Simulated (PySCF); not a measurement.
PySCF input (TPSS/def2-TZVPD):

```python
from pyscf import gto, scf, dft

mol = gto.M(
    atom='''
    H     0.00000000    0.00000000    0.00000000
    ''',
    basis='def2-tzvpd',
    charge=0,
    spin=1,
    symmetry='D2h',
    verbose=4,
)

mf = dft.UKS(mol, xc='tpss').density_fit(auxbasis='def2-universal-jkfit')
mf.grids.level = 3
mf.conv_tol = 1e-9
mf.max_cycle = 100
mf.max_memory = 1500
mf.kernel()
if not mf.converged:
    mf = mf.newton()
    mf.kernel(mf.make_rdm1())
mf.analyze()
```

Output:

```
PySCF version 2.14.0

[INPUT] verbose = 4
[INPUT] num. atoms = 1
[INPUT] num. electrons = 1
[INPUT] charge = 0
[INPUT] spin (= nelec alpha-beta = 2S) = 1
[INPUT] symmetry D2h subgroup None
[INPUT] Mole.unit = angstrom
[INPUT] Symbol           X                Y                Z      unit          X                Y                Z       unit  Magmom
[INPUT]  1 H      0.000000000000   0.000000000000   0.000000000000 AA    0.000000000000   0.000000000000   0.000000000000 Bohr   0.0

nuclear repulsion = 0
point group symmetry = SO3, use subgroup D2h
symmetry origin: [0. 0. 0.]
symmetry axis x: [1. 0. 0.]
symmetry axis y: [0. 1. 0.]
symmetry axis z: [0. 0. 1.]
num. orbitals of irrep Ag = 3
num. orbitals of irrep B1u = 2
num. orbitals of irrep B2u = 2
num. orbitals of irrep B3u = 2
number of shells = 5
number of NR pGTOs = 11
number of NR cGTOs = 9
basis = def2-tzvpd
ecp = {}

******** <class 'pyscf.df.df_jk.DFSymAdaptedUKS'> ********
method = DFSymAdaptedUKS
initial guess = minao
damping factor = 0
level_shift factor = 0
DIIS = <class 'pyscf.scf.diis.CDIIS'>
diis_start_cycle = 1
diis_space = 8
diis_damp = 0
SCF conv_tol = 1e-09
SCF conv_tol_grad = None
SCF max_cycles = 100
direct_scf = False
number electrons alpha = 1  beta = 0
XC library pyscf.dft.libxc version 7.1.2
    S. Lehtola, C. Steigemann, M. J. T. Oliveira, and M. A. L. Marques,  SoftwareX 7, 1–5 (2018)
XC functionals = tpss
    J. Tao, J. P. Perdew, V. N. Staroverov, and G. E. Scuseria,  Phys. Rev. Lett. 91, 146401 (2003)
    J. P. Perdew, J. Tao, V. N. Staroverov, and G. E. Scuseria,  J. Chem. Phys. 120, 6898 (2004)
    J. Tao, J. P. Perdew, V. N. Staroverov, and G. E. Scuseria,  Phys. Rev. Lett. 91, 146401 (2003)
    J. P. Perdew, J. Tao, V. N. Staroverov, and G. E. Scuseria,  J. Chem. Phys. 120, 6898 (2004)
radial grids:
    Treutler-Ahlrichs [JCP 102, 346 (1995); DOI:10.1063/1.469408] (M4) radial grids

becke partition: Becke, JCP 88, 2547 (1988); DOI:10.1063/1.454033
pruning grids: <function nwchem_prune>
grids dens level: 3
symmetrized grids: D2h
atomic radii adjust function: <function treutler_atomic_radii_adjust>
small_rho_cutoff = 0
Freeze 0 electrons in irreps []
    1 free electrons in irreps Ag B1u B2u B3u
Set gradient conv threshold to 3.16228e-05
tot grids = 9808
init E= -0.44534257621647
alpha HOMO (Ag) = -0.205941238609065  LUMO (B3u) = 0.124267676542616

WARN: HOMO -0.205941238609065 >= LUMO -0.205941238609065

WARN: alpha-Ag HOMO -0.205941238609065 > system LUMO -0.205941238609065

cycle= 1 E= -0.497029970737214  delta_E= -0.0517  |g|= 0.0429  |ddm|= 0.359
alpha HOMO (Ag) = -0.301579460077899  LUMO (B3u) = 0.0913488827719407
  HOMO = -0.301579460078  LUMO = 0.0454243187521  gap/eV = 9.44245
cycle= 2 E= -0.49989527550632  delta_E= -0.00287  |g|= 0.00305  |ddm|= 0.132
alpha HOMO (Ag) = -0.284684544395288  LUMO (B1u) = 0.100734508346904
  HOMO = -0.284684544395  LUMO = 0.0581791847155  gap/eV = 9.32980
cycle= 3 E= -0.499909758420488  delta_E= -1.45e-05  |g|= 4.01e-05  |ddm|= 0.00885
alpha HOMO (Ag) = -0.284680484253512  LUMO (B1u) = 0.100771241988371
  HOMO = -0.284680484254  LUMO = 0.0582041116309  gap/eV = 9.33037
cycle= 4 E= -0.49990976116468  delta_E= -2.74e-09  |g|= 7.4e-06  |ddm|= 0.000121
alpha HOMO (Ag) = -0.284676498083665  LUMO (B1u) = 0.100781009165162
  HOMO = -0.284676498084  LUMO = 0.0582120904282  gap/eV = 9.33047
cycle= 5 E= -0.49990976123823  delta_E= -7.36e-11  |g|= 1.87e-10  |ddm|= 2.48e-05
alpha HOMO (Ag) = -0.284676498520804  LUMO (B2u) = 0.100781010600096
  HOMO = -0.284676498521  LUMO = 0.0582120902477  gap/eV = 9.33047
Extra cycle  E= -0.49990976123823  delta_E= 2.22e-16  |g|= 2.6e-11  |ddm|= 6.46e-10
converged SCF energy = -0.49990976123823  <S^2> = 0.75  2S+1 = 2
**** SCF Summaries ****
Total Energy =                          -0.499909761238230
Nuclear Repulsion Energy =               0.000000000000000
One-electron Energy =                   -0.499740543771214
Two-electron Energy =                   -0.000169217467016
Two-electron Coulomb Energy =            0.311675586926854
DFT Exchange-Correlation Energy =       -0.311844804393870
HOMO-LUMO gap [eV] =                     9.330473750832988
Wave-function symmetry = Ag
alpha occupancy for each irrep:     Ag  B1u  B2u  B3u
                                     1    0    0    0
beta  occupancy for each irrep:     Ag  B1u  B2u  B3u
                                     0    0    0    0
**** MO energy ****
alpha MO #1 (Ag #1), energy= -0.284676498520804 occ= 1
alpha MO #2 (B1u #1), energy= 0.100781010600096 occ= 0
alpha MO #3 (B2u #1), energy= 0.100781010600096 occ= 0
alpha MO #4 (B3u #1), energy= 0.100781010600096 occ= 0
alpha MO #5 (Ag #2), energy= 0.223840191962635 occ= 0
alpha MO #6 (B1u #2), energy= 1.44724590083272 occ= 0
alpha MO #7 (B2u #2), energy= 1.44724590083272 occ= 0
alpha MO #8 (B3u #2), energy= 1.44724590083272 occ= 0
alpha MO #9 (Ag #3), energy= 2.14183247724469 occ= 0
beta  MO #1 (Ag #1), energy= 0.0582120902477073 occ= 0
beta  MO #2 (B1u #1), energy= 0.227214834040272 occ= 0
beta  MO #3 (B2u #1), energy= 0.227214834040274 occ= 0
beta  MO #4 (B3u #1), energy= 0.227214834040273 occ= 0
beta  MO #5 (Ag #2), energy= 0.504791102257178 occ= 0
beta  MO #6 (B1u #2), energy= 1.86214799284107 occ= 0
beta  MO #7 (B2u #2), energy= 1.86214799284107 occ= 0
beta  MO #8 (B3u #2), energy= 1.86214799284108 occ= 0
beta  MO #9 (Ag #3), energy= 2.69448442894403 occ= 0
 ** Mulliken pop alpha/beta on meta-lowdin orthogonal AOs **
 ** Mulliken pop       alpha | beta **
pop of  0 H 1s        0.99416 | 0.00000
pop of  0 H 2s        0.00403 | 0.00000
pop of  0 H 3s        0.00181 | 0.00000
pop of  0 H 2px       0.00000 | 0.00000
pop of  0 H 2py       0.00000 | 0.00000
pop of  0 H 2pz       0.00000 | 0.00000
pop of  0 H 3px       0.00000 | 0.00000
pop of  0 H 3py       0.00000 | 0.00000
pop of  0 H 3pz       0.00000 | 0.00000
In total             1.00000 | 0.00000
 ** Mulliken atomic charges   ( Nelec_alpha | Nelec_beta ) **
charge of  0H =     -0.00000  (     1.00000      0.00000 )
Dipole moment(X, Y, Z, Debye):  0.00000,  0.00000,  0.00000
```
